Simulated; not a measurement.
**AlBH (doublet): wB97M-V, B2PLYP, RPA-PBE over a scan of the scale of all distances, 6-31G**

How well do these functionals follow the top wave-function level for AlBH (doublet) over a scan of the scale of all distances?

Program: an electronic-structure code, Gaussian basis. Level of theory: 6-31G, all electrons in the functionals, frozen cores in the correlation of double hybrids and RPA. These are calculated values, not measurements.

The runs, in order: wB97M-V, B2PLYP, RPA-PBE, at 0.885; 1.000; 1.104; 1.286; 1.506; 1.734; 1.988; 2.403.

10 further runs of the same task are left out: 6 that didn't finish, 4 set aside as unsound or not needed.

### Step 1. The geometry

The geometry derives from a PBE0/def2-TZVP stationary point (not a proven minimum). All distances are scaled together.

3 atoms, charge 0, spin multiplicity 2.

Atoms are counted from 1 here; the program's logs count them from 0.

Bond lengths: B1–Al2 2.120 Å, B1–H3 1.196 Å. Angles: Al2–B1–H3 167.9°.

As a file:

```xyz
3
charge 0, multiplicity 2
B     0.0000   -0.0920    0.3143
Al    0.0000   -0.0334   -1.8050
H     0.0000    0.1253    1.4907
```

No dispersion term is added; wB97M-V holds VV10 nonlocal correlation.

The geometry shown and the zero of energy belong to the point 1.000. The yardstick, FCI, and other wave-function levels (R restricted, U unrestricted, valence and pair active spaces) come from earlier runs.

### Step 2. wB97M-V, 0.885

Contents of in.yaml:

```yaml
crystal:
  periodic: [false, false, false]
  atoms:
    - {symbol: B, position_ang: [0.000000, -0.081404, 0.278188]}
    - {symbol: Al, position_ang: [0.000000, -0.029516, -1.597459]}
    - {symbol: H, position_ang: [0.000000, 0.110920, 1.319271]}
basis:
  gaussian: {orbitals: 6-31G}
magnetization: {spin_polarized: true, initial_magnetization: 1}
hamiltonian: {xc: {name: wB97M-V}}
output: {forces: true, orbitals: {seedname: orbitals}}
```

Launch:

```bash
dft run in.yaml --threads 1 --pin off --events-out ev --progress --plain --max-ram 2393MiB
```

Standard output, cut to the lines that bear on the results:

```text
Functional definition: wB97M-V
  name "wB97M-V"
  cite "Mardirossian & Head-Gordon, J. Chem. Phys. 144, 214110 (2016) doi:10.1063/1.4952647"
  cite "Becke, J. Chem. Phys. 107, 8554 (1997) doi:10.1063/1.475007"
  cite "Vydrov & Van Voorhis, J. Chem. Phys. 133, 244103 (2010) doi:10.1063/1.3521275"
  # Of w^i u^j: cxij and so on, Table III.
[...]
  gx(w, u) = 1 - cx + cx01*u + cx10*w
  gss(w, u) = css00 + css04*u^4 + css10*w + css20*w^2 + css43*w^4*u^3
  gos(w, u) = cos00 + cos10*w + (cos20 + cos21*u)*w^2 + (cos60 + cos61*u)*w^6
[...]
      + integral(e_c_pw_mod_opposite_spin*gos(b97_w_opposite, b97_u_opposite)) + vv10(b, c)
296 factors; integrals over basis functions are off by at most 1.9e-4 eV
121 factors; integrals over basis functions are off by at most 4.3e-6 eV
[...]
mean field -7282.88223520 eV, -267.6409856288 hartree, gradient 1.6e-6 eV, S^2 1.166127; 10 other end points of the search recorded, 0 dependent functions left out
[...]
reference -7282.88226659 eV, -267.6409867823 hartree; 10, 9 occupied and 14, 15 virtual orbitals, 296 factors
Total energy: -7282.88226659 eV, -267.6409867823 hartree
Atom 0 at     0.000000    -0.081404     0.278188 Å, force    -0.000000    -1.158738    -0.585613 eV/Å
Atom 1 at     0.000000    -0.029516    -1.597459 Å, force     0.000000     0.186174    -3.921324 eV/Å
Atom 2 at     0.000000     0.110920     1.319271 Å, force     0.000000     0.972564     4.506938 eV/Å
Dipole moment:     0.000000    -0.107703     0.279152 e Å
```

It took 9 s on 1 thread of Intel Xeon 6975P-C, shared host.

From the report: ⟨S²⟩ of the determinant 1.166 (pure doublet: 0.75).

### Step 3. wB97M-V, 1.000

Contents of in.yaml:

```yaml
crystal:
  periodic: [false, false, false]
  atoms:
    - {symbol: B, position_ang: [0.000000, -0.091982, 0.314337]}
    - {symbol: Al, position_ang: [0.000000, -0.033351, -1.805038]}
    - {symbol: H, position_ang: [0.000000, 0.125333, 1.490702]}
basis:
  gaussian: {orbitals: 6-31G}
magnetization: {spin_polarized: true, initial_magnetization: 1}
hamiltonian: {xc: {name: wB97M-V}}
output: {forces: true, orbitals: {seedname: orbitals}}
```

The command is unchanged.

Standard output:

```text
Functional definition: wB97M-V
  name "wB97M-V"
  cite "Mardirossian & Head-Gordon, J. Chem. Phys. 144, 214110 (2016) doi:10.1063/1.4952647"
  cite "Becke, J. Chem. Phys. 107, 8554 (1997) doi:10.1063/1.475007"
  cite "Vydrov & Van Voorhis, J. Chem. Phys. 133, 244103 (2010) doi:10.1063/1.3521275"
  # Of w^i u^j: cxij and so on, Table III.
  parameter omega = 0.3/bohr
  parameter cx = 0.15
  parameter cx01 = 1.007
  parameter cx10 = 0.259
  parameter css00 = 0.443
  parameter css04 = -1.437
  parameter css10 = -4.535
  parameter css20 = -3.390
  parameter css43 = 4.278
  parameter cos00 = 1.000
  parameter cos10 = 1.358
  parameter cos20 = 2.924
  parameter cos21 = -8.812
  parameter cos60 = -1.390
  parameter cos61 = 9.142
  parameter b = 6.0
  parameter c = 0.01
  gx(w, u) = 1 - cx + cx01*u + cx10*w
  gss(w, u) = css00 + css04*u^4 + css10*w + css20*w^2 + css43*w^4*u^3
  gos(w, u) = cos00 + cos10*w + (cos20 + cos21*u)*w^2 + (cos60 + cos61*u)*w^6
  exchange = spin_sum(e_x_unif_sr(omega)*gx(b97_w, b97_u_x)) + cx*exact_x_sr(omega) + exact_x_lr(omega)
  correlation = spin_sum(e_c_pw_mod_same_spin*gss(b97_w, b97_u_same))
      + integral(e_c_pw_mod_opposite_spin*gos(b97_w_opposite, b97_u_opposite)) + vv10(b, c)
296 factors; integrals over basis functions are off by at most 2.5e-4 eV
121 factors; integrals over basis functions are off by at most 5.4e-6 eV
mean field evaluation 1: about -7283.4750 eV, gradient 4.2e0 eV
mean field evaluation 2: about -7283.6760 eV, gradient 1.4e0 eV
mean field evaluation 4: about -7283.7190 eV, gradient 6.5e-1 eV
mean field evaluation 8: about -7283.7302 eV, gradient 3.0e-2 eV
mean field evaluation 16: about -7283.7304 eV, gradient 5.6e-3 eV
mean field evaluation 32: about -7283.7318 eV, gradient 1.4e-2 eV
mean field evaluation 64: about -7283.6188 eV, gradient 7.1e-1 eV
mean field -7283.73263478 eV, -267.6722372368 hartree, gradient 8.7e-11 eV, S^2 0.752789; 5 other end points of the search recorded, 0 dependent functions left out
the calculation of the forces begins
reference -7283.73266640 eV, -267.6722383988 hartree; 10, 9 occupied and 14, 15 virtual orbitals, 296 factors
Total energy: -7283.73266640 eV, -267.6722383988 hartree
Atom 0 at     0.000000    -0.091982     0.314337 Å, force     0.000000     0.115592     0.730097 eV/Å
Atom 1 at     0.000000    -0.033351    -1.805038 Å, force    -0.000000    -0.029610    -0.757911 eV/Å
Atom 2 at     0.000000     0.125333     1.490702 Å, force    -0.000000    -0.085982     0.027814 eV/Å
Dipole moment:    -0.000000     0.016669     0.301477 e Å
```

Wall time 15 s (1 thread of Intel Xeon 6975P-C, shared host).

From the report: ⟨S²⟩ of the determinant 0.753 (pure doublet: 0.75).

### Step 4. wB97M-V, 1.104

Contents of in.yaml:

```yaml
crystal:
  periodic: [false, false, false]
  atoms:
    - {symbol: B, position_ang: [0.000000, -0.101548, 0.347028]}
    - {symbol: Al, position_ang: [0.000000, -0.036820, -1.992762]}
    - {symbol: H, position_ang: [0.000000, 0.138368, 1.645735]}
basis:
  gaussian: {orbitals: 6-31G}
magnetization: {spin_polarized: true, initial_magnetization: 1}
hamiltonian: {xc: {name: wB97M-V}}
output: {orbitals: {seedname: orbitals}}
```

Same command.

Standard output:

```text
Functional definition: wB97M-V
  name "wB97M-V"
  cite "Mardirossian & Head-Gordon, J. Chem. Phys. 144, 214110 (2016) doi:10.1063/1.4952647"
  cite "Becke, J. Chem. Phys. 107, 8554 (1997) doi:10.1063/1.475007"
  cite "Vydrov & Van Voorhis, J. Chem. Phys. 133, 244103 (2010) doi:10.1063/1.3521275"
  # Of w^i u^j: cxij and so on, Table III.
  parameter omega = 0.3/bohr
  parameter cx = 0.15
  parameter cx01 = 1.007
  parameter cx10 = 0.259
  parameter css00 = 0.443
  parameter css04 = -1.437
  parameter css10 = -4.535
  parameter css20 = -3.390
  parameter css43 = 4.278
  parameter cos00 = 1.000
  parameter cos10 = 1.358
  parameter cos20 = 2.924
  parameter cos21 = -8.812
  parameter cos60 = -1.390
  parameter cos61 = 9.142
  parameter b = 6.0
  parameter c = 0.01
  gx(w, u) = 1 - cx + cx01*u + cx10*w
  gss(w, u) = css00 + css04*u^4 + css10*w + css20*w^2 + css43*w^4*u^3
  gos(w, u) = cos00 + cos10*w + (cos20 + cos21*u)*w^2 + (cos60 + cos61*u)*w^6
  exchange = spin_sum(e_x_unif_sr(omega)*gx(b97_w, b97_u_x)) + cx*exact_x_sr(omega) + exact_x_lr(omega)
  correlation = spin_sum(e_c_pw_mod_same_spin*gss(b97_w, b97_u_same))
      + integral(e_c_pw_mod_opposite_spin*gos(b97_w_opposite, b97_u_opposite)) + vv10(b, c)
296 factors; integrals over basis functions are off by at most 3.0e-4 eV
121 factors; integrals over basis functions are off by at most 6.4e-6 eV
mean field evaluation 1: about -7283.2613 eV, gradient 4.1e0 eV
mean field evaluation 2: about -7283.4848 eV, gradient 1.5e0 eV
mean field evaluation 4: about -7283.5286 eV, gradient 7.3e-1 eV
mean field evaluation 8: about -7283.5460 eV, gradient 4.0e-2 eV
mean field evaluation 16: about -7283.5461 eV, gradient 7.8e-4 eV
mean field evaluation 32: about -7283.5460 eV, gradient 6.9e-2 eV
mean field -7283.54607007 eV, -267.6653811101 hartree, gradient 4.9e-6 eV, S^2 0.752893; 2 other end points of the search recorded, 0 dependent functions left out
reference -7283.54610239 eV, -267.6653822980 hartree; 10, 9 occupied and 14, 15 virtual orbitals, 296 factors
Total energy: -7283.54610239 eV, -267.6653822980 hartree
```

Run time: 3.7 s. Hardware: 1 thread of Intel Xeon 6975P-C, shared host.

From the report: ⟨S²⟩ of the determinant 0.753 (pure doublet: 0.75).

From 1.000: +18.0 kJ/mol.

### Step 5. wB97M-V, 1.286

Contents of in.yaml:

```yaml
crystal:
  periodic: [false, false, false]
  atoms:
    - {symbol: B, position_ang: [0.000000, -0.118289, 0.404237]}
    - {symbol: Al, position_ang: [0.000000, -0.042889, -2.321279]}
    - {symbol: H, position_ang: [0.000000, 0.161178, 1.917042]}
basis:
  gaussian: {orbitals: 6-31G}
magnetization: {spin_polarized: true, initial_magnetization: 1}
hamiltonian: {xc: {name: wB97M-V}}
output: {forces: true, orbitals: {seedname: orbitals}}
```

Launched as before.

Standard output:

```text
Functional definition: wB97M-V
  name "wB97M-V"
  cite "Mardirossian & Head-Gordon, J. Chem. Phys. 144, 214110 (2016) doi:10.1063/1.4952647"
  cite "Becke, J. Chem. Phys. 107, 8554 (1997) doi:10.1063/1.475007"
  cite "Vydrov & Van Voorhis, J. Chem. Phys. 133, 244103 (2010) doi:10.1063/1.3521275"
  # Of w^i u^j: cxij and so on, Table III.
  parameter omega = 0.3/bohr
  parameter cx = 0.15
  parameter cx01 = 1.007
  parameter cx10 = 0.259
  parameter css00 = 0.443
  parameter css04 = -1.437
  parameter css10 = -4.535
  parameter css20 = -3.390
  parameter css43 = 4.278
  parameter cos00 = 1.000
  parameter cos10 = 1.358
  parameter cos20 = 2.924
  parameter cos21 = -8.812
  parameter cos60 = -1.390
  parameter cos61 = 9.142
  parameter b = 6.0
  parameter c = 0.01
  gx(w, u) = 1 - cx + cx01*u + cx10*w
  gss(w, u) = css00 + css04*u^4 + css10*w + css20*w^2 + css43*w^4*u^3
  gos(w, u) = cos00 + cos10*w + (cos20 + cos21*u)*w^2 + (cos60 + cos61*u)*w^6
  exchange = spin_sum(e_x_unif_sr(omega)*gx(b97_w, b97_u_x)) + cx*exact_x_sr(omega) + exact_x_lr(omega)
  correlation = spin_sum(e_c_pw_mod_same_spin*gss(b97_w, b97_u_same))
      + integral(e_c_pw_mod_opposite_spin*gos(b97_w_opposite, b97_u_opposite)) + vv10(b, c)
296 factors; integrals over basis functions are off by at most 3.1e-4 eV
121 factors; integrals over basis functions are off by at most 7.7e-6 eV
mean field evaluation 1: about -7281.9295 eV, gradient 4.9e0 eV
mean field evaluation 2: about -7282.2881 eV, gradient 2.0e0 eV
mean field evaluation 4: about -7282.3392 eV, gradient 7.4e-1 eV
mean field evaluation 8: about -7282.3571 eV, gradient 8.5e-2 eV
mean field evaluation 16: about -7282.3581 eV, gradient 1.1e-3 eV
mean field evaluation 32: about -7282.3581 eV, gradient 2.4e-8 eV
mean field -7282.35806725 eV, -267.6217228119 hartree, gradient 1.3e-8 eV, S^2 0.753135; 3 other end points of the search recorded, 0 dependent functions left out
the calculation of the forces begins
reference -7282.35810077 eV, -267.6217240435 hartree; 10, 9 occupied and 14, 15 virtual orbitals, 296 factors
Total energy: -7282.35810077 eV, -267.6217240435 hartree
Atom 0 at     0.000000    -0.118289     0.404237 Å, force     0.000000     0.623313     1.498906 eV/Å
Atom 1 at     0.000000    -0.042889    -2.321279 Å, force    -0.000000    -0.041031     1.715874 eV/Å
Atom 2 at     0.000000     0.161178     1.917042 Å, force    -0.000000    -0.582282    -3.214779 eV/Å
Dipole moment:     0.000000     0.031479    -0.340154 e Å
```

It took 7 s on 1 thread of Intel Xeon 6975P-C, shared host.

From the report: ⟨S²⟩ of the determinant 0.753 (pure doublet: 0.75).

From 1.000: +132.6 kJ/mol.

### Step 6. wB97M-V, 1.506

Contents of in.yaml:

```yaml
crystal:
  periodic: [false, false, false]
  atoms:
    - {symbol: B, position_ang: [0.000000, -0.138525, 0.473391]}
    - {symbol: Al, position_ang: [0.000000, -0.050227, -2.718388]}
    - {symbol: H, position_ang: [0.000000, 0.188751, 2.244997]}
basis:
  gaussian: {orbitals: 6-31G}
magnetization: {spin_polarized: true, initial_magnetization: 1}
hamiltonian: {xc: {name: wB97M-V}}
output: {orbitals: {seedname: orbitals}}
```

The command is unchanged.

Standard output:

```text
Functional definition: wB97M-V
  name "wB97M-V"
  cite "Mardirossian & Head-Gordon, J. Chem. Phys. 144, 214110 (2016) doi:10.1063/1.4952647"
  cite "Becke, J. Chem. Phys. 107, 8554 (1997) doi:10.1063/1.475007"
  cite "Vydrov & Van Voorhis, J. Chem. Phys. 133, 244103 (2010) doi:10.1063/1.3521275"
  # Of w^i u^j: cxij and so on, Table III.
  parameter omega = 0.3/bohr
  parameter cx = 0.15
  parameter cx01 = 1.007
  parameter cx10 = 0.259
  parameter css00 = 0.443
  parameter css04 = -1.437
  parameter css10 = -4.535
  parameter css20 = -3.390
  parameter css43 = 4.278
  parameter cos00 = 1.000
  parameter cos10 = 1.358
  parameter cos20 = 2.924
  parameter cos21 = -8.812
  parameter cos60 = -1.390
  parameter cos61 = 9.142
  parameter b = 6.0
  parameter c = 0.01
  gx(w, u) = 1 - cx + cx01*u + cx10*w
  gss(w, u) = css00 + css04*u^4 + css10*w + css20*w^2 + css43*w^4*u^3
  gos(w, u) = cos00 + cos10*w + (cos20 + cos21*u)*w^2 + (cos60 + cos61*u)*w^6
  exchange = spin_sum(e_x_unif_sr(omega)*gx(b97_w, b97_u_x)) + cx*exact_x_sr(omega) + exact_x_lr(omega)
  correlation = spin_sum(e_c_pw_mod_same_spin*gss(b97_w, b97_u_same))
      + integral(e_c_pw_mod_opposite_spin*gos(b97_w_opposite, b97_u_opposite)) + vv10(b, c)
296 factors; integrals over basis functions are off by at most 2.9e-4 eV
121 factors; integrals over basis functions are off by at most 1.3e-5 eV
mean field evaluation 1: about -7279.9378 eV, gradient 6.5e0 eV
mean field evaluation 2: about -7280.6744 eV, gradient 3.0e0 eV
mean field evaluation 4: about -7280.7879 eV, gradient 7.2e-1 eV
mean field evaluation 8: about -7280.8152 eV, gradient 2.9e-1 eV
mean field evaluation 16: about -7280.8296 eV, gradient 2.4e-2 eV
mean field evaluation 32: about -7280.8298 eV, gradient 5.4e-5 eV
mean field -7280.82980242 eV, -267.5655601151 hartree, gradient 8.9e-6 eV, S^2 0.753597; 5 other end points of the search recorded, 0 dependent functions left out
reference -7280.82983641 eV, -267.5655613644 hartree; 10, 9 occupied and 14, 15 virtual orbitals, 296 factors
Total energy: -7280.82983641 eV, -267.5655613644 hartree
```

Wall time 4.5 s (1 thread of Intel Xeon 6975P-C, shared host).

From the report: ⟨S²⟩ of the determinant 0.754 (pure doublet: 0.75).

From 1.000: +280.1 kJ/mol.

### Step 7. wB97M-V, 1.734

Contents of in.yaml:

```yaml
crystal:
  periodic: [false, false, false]
  atoms:
    - {symbol: B, position_ang: [0.000000, -0.159497, 0.545060]}
    - {symbol: Al, position_ang: [0.000000, -0.057831, -3.129936]}
    - {symbol: H, position_ang: [0.000000, 0.217327, 2.584877]}
basis:
  gaussian: {orbitals: 6-31G}
magnetization: {spin_polarized: true, initial_magnetization: 1}
hamiltonian: {xc: {name: wB97M-V}}
output: {orbitals: {seedname: orbitals}}
```

Launched as before.

Standard output:

```text
Functional definition: wB97M-V
  name "wB97M-V"
  cite "Mardirossian & Head-Gordon, J. Chem. Phys. 144, 214110 (2016) doi:10.1063/1.4952647"
  cite "Becke, J. Chem. Phys. 107, 8554 (1997) doi:10.1063/1.475007"
  cite "Vydrov & Van Voorhis, J. Chem. Phys. 133, 244103 (2010) doi:10.1063/1.3521275"
  # Of w^i u^j: cxij and so on, Table III.
  parameter omega = 0.3/bohr
  parameter cx = 0.15
  parameter cx01 = 1.007
  parameter cx10 = 0.259
  parameter css00 = 0.443
  parameter css04 = -1.437
  parameter css10 = -4.535
  parameter css20 = -3.390
  parameter css43 = 4.278
  parameter cos00 = 1.000
  parameter cos10 = 1.358
  parameter cos20 = 2.924
  parameter cos21 = -8.812
  parameter cos60 = -1.390
  parameter cos61 = 9.142
  parameter b = 6.0
  parameter c = 0.01
  gx(w, u) = 1 - cx + cx01*u + cx10*w
  gss(w, u) = css00 + css04*u^4 + css10*w + css20*w^2 + css43*w^4*u^3
  gos(w, u) = cos00 + cos10*w + (cos20 + cos21*u)*w^2 + (cos60 + cos61*u)*w^6
  exchange = spin_sum(e_x_unif_sr(omega)*gx(b97_w, b97_u_x)) + cx*exact_x_sr(omega) + exact_x_lr(omega)
  correlation = spin_sum(e_c_pw_mod_same_spin*gss(b97_w, b97_u_same))
      + integral(e_c_pw_mod_opposite_spin*gos(b97_w_opposite, b97_u_opposite)) + vv10(b, c)
296 factors; integrals over basis functions are off by at most 1.9e-4 eV
121 factors; integrals over basis functions are off by at most 1.6e-5 eV
mean field evaluation 1: about -7278.0224 eV, gradient 8.4e0 eV
mean field evaluation 2: about -7279.2256 eV, gradient 4.3e0 eV
mean field evaluation 4: about -7279.6105 eV, gradient 6.6e-1 eV
mean field evaluation 8: about -7279.6753 eV, gradient 1.9e-1 eV
mean field evaluation 16: about -7279.6972 eV, gradient 5.4e-2 eV
mean field evaluation 32: about -7279.6997 eV, gradient 1.1e-3 eV
mean field evaluation 64: about -7279.6799 eV, gradient 3.3e-1 eV
mean field -7279.69969639 eV, -267.5240294848 hartree, gradient 5.2e-6 eV, S^2 0.751714; 5 other end points of the search recorded, 0 dependent functions left out
reference -7279.69973211 eV, -267.5240307974 hartree; 10, 9 occupied and 14, 15 virtual orbitals, 296 factors
Total energy: -7279.69973211 eV, -267.5240307974 hartree
```

It took 7 s on 1 thread of Intel Xeon 6975P-C, shared host.

From the report: ⟨S²⟩ of the determinant 0.752 (pure doublet: 0.75).

From 1.000: +389.1 kJ/mol.

### Step 8. wB97M-V, 1.988

Contents of in.yaml:

```yaml
crystal:
  periodic: [false, false, false]
  atoms:
    - {symbol: B, position_ang: [0.000000, -0.182860, 0.624901]}
    - {symbol: Al, position_ang: [0.000000, -0.066302, -3.588416]}
    - {symbol: H, position_ang: [0.000000, 0.249162, 2.963515]}
basis:
  gaussian: {orbitals: 6-31G}
magnetization: {spin_polarized: true, initial_magnetization: 1}
hamiltonian: {xc: {name: wB97M-V}}
output: {orbitals: {seedname: orbitals}}
```

Same command.

Standard output:

```text
Functional definition: wB97M-V
  name "wB97M-V"
  cite "Mardirossian & Head-Gordon, J. Chem. Phys. 144, 214110 (2016) doi:10.1063/1.4952647"
  cite "Becke, J. Chem. Phys. 107, 8554 (1997) doi:10.1063/1.475007"
  cite "Vydrov & Van Voorhis, J. Chem. Phys. 133, 244103 (2010) doi:10.1063/1.3521275"
  # Of w^i u^j: cxij and so on, Table III.
  parameter omega = 0.3/bohr
  parameter cx = 0.15
  parameter cx01 = 1.007
  parameter cx10 = 0.259
  parameter css00 = 0.443
  parameter css04 = -1.437
  parameter css10 = -4.535
  parameter css20 = -3.390
  parameter css43 = 4.278
  parameter cos00 = 1.000
  parameter cos10 = 1.358
  parameter cos20 = 2.924
  parameter cos21 = -8.812
  parameter cos60 = -1.390
  parameter cos61 = 9.142
  parameter b = 6.0
  parameter c = 0.01
  gx(w, u) = 1 - cx + cx01*u + cx10*w
  gss(w, u) = css00 + css04*u^4 + css10*w + css20*w^2 + css43*w^4*u^3
  gos(w, u) = cos00 + cos10*w + (cos20 + cos21*u)*w^2 + (cos60 + cos61*u)*w^6
  exchange = spin_sum(e_x_unif_sr(omega)*gx(b97_w, b97_u_x)) + cx*exact_x_sr(omega) + exact_x_lr(omega)
  correlation = spin_sum(e_c_pw_mod_same_spin*gss(b97_w, b97_u_same))
      + integral(e_c_pw_mod_opposite_spin*gos(b97_w_opposite, b97_u_opposite)) + vv10(b, c)
296 factors; integrals over basis functions are off by at most 1.8e-4 eV
121 factors; integrals over basis functions are off by at most 2.0e-5 eV
mean field evaluation 1: about -7276.3304 eV, gradient 1.0e1 eV
mean field evaluation 2: about -7277.6048 eV, gradient 8.3e0 eV
mean field evaluation 4: about -7278.6583 eV, gradient 7.6e-1 eV
mean field evaluation 8: about -7278.7172 eV, gradient 2.2e-1 eV
mean field evaluation 16: about -7278.7939 eV, gradient 1.5e-1 eV
mean field evaluation 32: about -7278.7996 eV, gradient 8.6e-6 eV
mean field -7278.79963276 eV, -267.4909527563 hartree, gradient 8.6e-6 eV, S^2 1.043082; 4 other end points of the search recorded, 0 dependent functions left out
reference -7278.79967075 eV, -267.4909541523 hartree; 10, 9 occupied and 14, 15 virtual orbitals, 296 factors
Total energy: -7278.79967075 eV, -267.4909541523 hartree
```

Wall time 6 s (1 thread of Intel Xeon 6975P-C, shared host).

From the report: ⟨S²⟩ of the determinant 1.043 (pure doublet: 0.75).

From 1.000: +476.0 kJ/mol.

(Continued in part 2 of 3.)
